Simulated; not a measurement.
Results of rVV10 (plane waves, PAW) for rock-salt MgSe.

Run with plane-wave cutoff 520 eV, 10×10×10 k mesh, Fermi–Dirac smearing 0.01 eV, scalar-relativistic PAW data made under PBE.

Computed at the level's own relaxed cell.

Task: What does this level give for the width of the whole s-p valence band, equilibrium volume per atom, lattice parameter a and bulk modulus?

Result: 
- width of the whole s-p valence band: 12.75 eV
- equilibrium volume per atom: 21.14 Å³/atom
- lattice parameter a: 5.530 Å
- bulk modulus: 60.0 GPa

Measured, for comparison: equilibrium volume per atom 20.35 Å³/atom, lattice constant a 5.46 Å (room temperature, no zero-point or thermal correction; as tabulated in Lucero et al. (2012), arXiv:1111.4515). Computed (rounded) less measured: equilibrium volume per atom +3.9 %, lattice constant a +1.3 %.

Spin–orbit coupling is not included.

Computed values are for the static lattice.

Computing time: very roughly 50 core-seconds.
